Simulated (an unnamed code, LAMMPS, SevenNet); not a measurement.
# Ladder of methods for the vacancy formation energy of fcc Au

Reference value: 0.89 ± 0.04 eV (measured, not corrected to a static lattice, monovacancy; as tabulated in Mehl and Papaconstantopoulos (1996), arXiv:mtrl-th/9602003).

| level (code) | value (eV) |
|---|---|
| EAM u3 (LAMMPS) | 1.03 |
| SevenNet-0 | 0.26 |
| PBE (unnamed code) | … |
| HSE06 (unnamed code) | 0.63 |

Problem. Some entries are withheld; supply them.

Solution. 
- PBE (unnamed code), value (eV): 0.45

Differences against the reference: EAM u3 +0.14 eV, SevenNet-0 -0.63 eV, PBE -0.44 eV, HSE06 -0.26 eV.

Leaving aside HSE06 (doubt noted below): Once the reference is moved by up to 0.20 eV (a margin picked here for doubts on the reference and the settings, and for temperature and zero-point motion) and values within 0.033 eV count as equal, the nearest can be EAM u3 (+0.14 eV) or PBE (-0.44 eV). Farthest off among them: SevenNet-0 (-0.63 eV).

Density-functional levels without +SOC have no spin–orbit coupling. Sites in the supercell: EAM u3 256, SevenNet-0 108, PBE 108, HSE06 108. HSE06: the k mesh is coarse. HSE06: exact exchange on metals is sensitive to the k mesh and can open a false gap. HSE06: the run warned that the count of filled bands differs between k points. Each level is taken at its own relaxed cell. The unnamed code's density-functional and Hartree–Fock values are scalar-relativistic unless marked +SOC, with PAW data made under PBE.

Empirical potentials (EAM u3) are fitted to chosen data: where that held the value shown, agreement is built in, and what lay outside the fit can be far off. Machine-learned potentials (SevenNet-0) are trained on DFT data: a solid inside that data is no test of them.

Differences are worked out from the printed values.
